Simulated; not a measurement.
# AlH3 (singlet): one geometry, many settings at distance Al1–H3 = 1.280 Å

What do other methods and options give for AlH3 (singlet) at this geometry, and how long do they take?

Computed with an electronic-structure code, Gaussian basis. Level: the settings change from run to run.

21 further runs of the same task are left out: 9 for a known fault of the program, 9 that didn't finish, 3 set aside as unsound or not needed.

**1. The geometry**

The geometry derives from a PBE0/def2-TZVP stationary point (not a proven minimum). One bond is set to the value named and the two fragments are kept rigid.

4 atoms, charge 0, spin multiplicity 1.

Atoms are counted from 1 here; the program's logs count them from 0.

Bond lengths: Al1–H2 1.586 Å, Al1–H3 1.280 Å, Al1–H4 1.586 Å. Angles: H2–Al1–H3 120.0°, H2–Al1–H4 120.0°, H3–Al1–H4 120.0°.

Coordinates:

```xyz
4

Al   -0.00522    0.00885   -0.00002
H     1.58055    0.02390   -0.00010
H    -0.65571    1.11123   -0.00227
H    -0.78507   -1.37200    0.00285
```

**2. CCSDT(Q)/B on RHF/STO-3G**

in.yaml

```yaml
crystal:
  periodic: [false, false, false]
  atoms:
    - {symbol: Al, position_ang: [-0.005221, 0.008848, -0.000018]}
    - {symbol: H, position_ang: [1.580555, 0.023899, -0.000101]}
    - {symbol: H, position_ang: [-0.655713, 1.111235, -0.002270]}
    - {symbol: H, position_ang: [-0.785074, -1.371997, 0.002855]}
basis:
  gaussian: {orbitals: STO-3G, fitting: {mean_field: def2-universal-jkfit}}
magnetization: {spin_polarized: false}
correlation: {method: ccsdt_q_b, electrons: valence}
```

On the command line:

```console
> dft run in.yaml --threads 1 --pin off --events-out ev --progress --plain --max-ram 2393MiB
```

The program printed:

```text
Functional definition: HF
  name "HF"
  cite "Fock, Z. Phys. 61, 126 (1930) doi:10.1007/BF01340294"
  parent pbe
  exchange = exact_x
  correlation = 0
182 factors; integrals over basis functions are off by at most 7.0e-3 eV
mean field evaluation 1: about -6549.0897 eV, gradient 1.1e1 eV
mean field evaluation 2: about -6549.6209 eV, gradient 2.1e0 eV
mean field evaluation 4: about -6549.6446 eV, gradient 1.9e-2 eV
mean field evaluation 8: about -6549.6438 eV, gradient 3.8e-1 eV
mean field -6549.64463447 eV, -240.6950008082 hartree, gradient 1.1e-6 eV, S^2 0.000000; 0 other end points of the search recorded, 0 dependent functions left out
5 core orbitals not correlated: weight in the atoms' cores, before any rotation towards them, 0.999 or more for the frozen orbitals, at most 0.000 for the correlated occupied ones
reference -6549.64463447 eV, -240.6950008082 hartree; 3, 3 occupied and 4, 4 virtual orbitals, 182 factors
second order -0.87301746 eV of doubles, -0.00000000 eV of singles
cycle   1  -1.14641001 eV  change   -2.7e-1 eV  update   4.5e-2
cycle   2  -1.30702155 eV  change   -1.6e-1 eV  update   1.8e-2
cycle   3  -1.30923173 eV  change   -2.2e-3 eV  update   2.2e-3
cycle   4  -1.31046044 eV  change   -1.2e-3 eV  update   6.5e-4
cycle   5  -1.31031671 eV  change    1.4e-4 eV  update   1.2e-4
cycle   6  -1.31024992 eV  change    6.7e-5 eV  update   3.8e-5
cycle   7  -1.31026976 eV  change   -2.0e-5 eV  update   7.4e-6
cycle   8  -1.31026360 eV  change    6.2e-6 eV  update   1.3e-6
cycle   9  -1.31026506 eV  change   -1.5e-6 eV  update   4.1e-7
cycle  10  -1.31026489 eV  change    1.7e-7 eV  update   8.8e-8
perturbative correction -0.00024137 eV, -0.0000088704 hartree
Total energy: -6550.95514073 eV, -240.7431610250 hartree
```

It took 0.21 s on 1 thread of Arm Neoverse V2, shared host.

From the report: correlation -1.3105 eV; T1 0.007; largest double amplitude 0.08.

**3. CCSDT(Q) on RHF/cc-pVDZ**

in.yaml: that of step 2 with these lines changed.

```diff
@@ -8,4 +8,6 @@
 basis:
-  gaussian: {orbitals: STO-3G, fitting: {mean_field: def2-universal-jkfit}}
+  gaussian: {orbitals: cc-pVDZ}
 magnetization: {spin_polarized: false}
-correlation: {method: ccsdt_q_b, electrons: valence}
+correlation: {method: ccsdt_q, electrons: outside_noble_gas}
+scf: {lower_state_search: off}
+output: {forces: true}
```

Launched as before.

The program printed:

```text
Functional definition: HF
  name "HF"
  cite "Fock, Z. Phys. 61, 126 (1930) doi:10.1007/BF01340294"
  parent pbe
  exchange = exact_x
  correlation = 0
these checks for a lower state are left out or cut short: starts, cluster_reference, orbital_swaps, neighbouring_geometries, increment
602 factors; integrals over basis functions are off by at most 2.5e-7 eV
mean field evaluation 1: about -6628.2036 eV, gradient 8.2e0 eV
mean field evaluation 2: about -6628.2048 eV, gradient 8.2e0 eV
mean field evaluation 4: about -6628.5676 eV, gradient 1.6e-1 eV
mean field evaluation 8: about -6628.5679 eV, gradient 7.8e-6 eV
mean field -6628.56789619 eV, -243.5953771804 hartree, gradient 7.8e-6 eV, S^2 0.000000; 0 other end points of the search recorded, 0 dependent functions left out
5 core orbitals not correlated: weight in the atoms' cores, before any rotation towards them, 1.000 or more for the frozen orbitals, at most 0.000 for the correlated occupied ones
reference -6628.56789619 eV, -243.5953771804 hartree; 3, 3 occupied and 25, 25 virtual orbitals, 602 factors
second order -2.10932028 eV of doubles, -0.00000000 eV of singles
cycle   1  -2.59046728 eV  change   -4.8e-1 eV  update   5.1e-2
cycle   2  -2.79706809 eV  change   -2.1e-1 eV  update   1.9e-2
cycle   3  -2.80474675 eV  change   -7.7e-3 eV  update   4.8e-3
cycle   4  -2.80710899 eV  change   -2.4e-3 eV  update   1.8e-3
cycle   5  -2.80663974 eV  change    4.7e-4 eV  update   3.9e-4
cycle   6  -2.80648023 eV  change    1.6e-4 eV  update   1.3e-4
cycle   7  -2.80653833 eV  change   -5.8e-5 eV  update   4.4e-5
cycle   8  -2.80655010 eV  change   -1.2e-5 eV  update   1.3e-5
cycle   9  -2.80654324 eV  change    6.9e-6 eV  update   3.4e-6
cycle  10  -2.80654339 eV  change   -1.5e-7 eV  update   1.1e-6
cycle  11  -2.80654313 eV  change    2.7e-7 eV  update   4.1e-7
perturbative correction -0.00055574 eV, -0.0000204231 hartree
the calculation of the forces begins
Total energy: -6631.37499506 eV, -243.6985361610 hartree
Atom 0 at    -0.005221     0.008848    -0.000018 Å, force     3.874671    -6.566389     0.013414 eV/Å
Atom 1 at     1.580555     0.023899    -0.000101 Å, force     0.107277    -0.055464     0.000111 eV/Å
Atom 2 at    -0.655713     1.111235    -0.002270 Å, force    -3.978633     6.742574    -0.013774 eV/Å
Atom 3 at    -0.785074    -1.371997     0.002855 Å, force    -0.003314    -0.120721     0.000249 eV/Å
Dipole moment:    -0.051192     0.086754    -0.000177 e Å
Checks for a lower state left out: starts, cluster_reference, orbital_swaps, neighbouring_geometries, increment
```

It took 3.7 s on 1 thread of Arm Neoverse V2, shared host.

From the report: correlation -2.8071 eV; T1 0.008; largest double amplitude 0.04.

**4. BCCD/6-31++G****

in.yaml: that of step 3 with these lines changed.

```diff
@@ -8,6 +8,7 @@
 basis:
-  gaussian: {orbitals: cc-pVDZ}
-magnetization: {spin_polarized: false}
-correlation: {method: ccsdt_q, electrons: outside_noble_gas}
-scf: {lower_state_search: off}
+  gaussian: {orbitals: "6-31++G**"}
+magnetization: {spin_polarized: true, initial_magnetization: 0}
+hamiltonian: {xc: {name: B3LYP}}
+correlation: {method: bccd, electrons: outside_noble_gas}
+accuracy: high
 output: {forces: true}
```

The command is unchanged.

The program printed, cut to the lines that bear on the results:

```text
Functional definition: B3LYP
  name "B3LYP"
  cite "Stephens, Devlin, Chabalowski & Frisch, J. Phys. Chem. 98, 11623 (1994) doi:10.1021/j100096a001"
  cite "Becke, Phys. Rev. A 38, 3098 (1988) doi:10.1103/PhysRevA.38.3098"
  cite "Lee, Yang & Parr, Phys. Rev. B 37, 785 (1988) doi:10.1103/PhysRevB.37.785"
  cite "Vosko, Wilk & Nusair, Can. J. Phys. 58, 1200 (1980) doi:10.1139/p80-159"
[...]
762 factors; integrals over basis functions are off by at most 3.9e-9 eV
[...]
mean field -6644.29634347 eV, -244.1733869567 hartree, gradient 1.1e-8 eV, S^2 0.000000; 0 other end points of the search recorded, 0 dependent functions left out
5 core orbitals not correlated: weight in the atoms' cores, before any rotation towards them, 1.000 or more for the frozen orbitals, at most 0.000 for the correlated occupied ones
reference -6628.07681218 eV, -243.5773301759 hartree; 3, 3 occupied and 33, 33 virtual orbitals, 762 factors
second order -2.06917481 eV of doubles, -0.08721232 eV of singles
cycle   1  -2.53067370 eV  change   -3.8e-1 eV  update   4.1e-2
[...]
cycle  18  -2.66419058 eV  change   2.3e-10 eV  update  2.0e-10
[...]
Total energy: -6630.74100276 eV, -243.6752373738 hartree
Atom 0 at    -0.005221     0.008848    -0.000018 Å, force     3.957208    -6.706265     0.013700 eV/Å
Atom 1 at     1.580555     0.023899    -0.000101 Å, force    -0.023108    -0.064567     0.000134 eV/Å
Atom 2 at    -0.655713     1.111235    -0.002270 Å, force    -4.001792     6.781821    -0.013854 eV/Å
Atom 3 at    -0.785074    -1.371997     0.002855 Å, force     0.067692    -0.010989     0.000020 eV/Å
Dipole moment:    -0.058413     0.098992    -0.000202 e Å
```

Run time: 7 s. Hardware: 1 thread of Arm Neoverse V2, shared host.

From the report: ⟨S²⟩ of the determinant 0.000 (pure singlet: 0.00); correlation -2.6642 eV; largest double amplitude 0.03.

**5. All runs side by side**

Where basis and cores are those of an earlier FCI/cc-pVDZ run (-6631.3752 eV), and the state is the same kind, the miss against it is given.

| level | correlated | functions | energy (eV) | from FCI (meV) | time |
| --- | --- | --- | --- | --- | --- |
| CCSDT(Q)/B on RHF/STO-3G | valence | 12 | -6550.9551 |  | 0.21 s |
| CCSDT(Q) on RHF/cc-pVDZ | outside noble gas | 33 | -6631.3750 | 0.2 | 3.7 s |
| BCCD/6-31++G** (on B3LYP orbitals) | outside noble gas | 41 | -6630.7410 |  | 7 s |

**6. Results**

```
quantity                                    value
    runs                                        3
quickest         CCSDT(Q)/B on RHF/STO-3G, 0.21 s
 slowest  BCCD/6-31++G** (on B3LYP orbitals), 7 s
```

What this shows: Total energies in different bases, with other cores or another treatment of relativity can't be set against each other. BCCD/6-31++G** (on B3LYP orbitals) took 33 times as long as CCSDT(Q)/B on RHF/STO-3G; the jobs differ in more than the method.
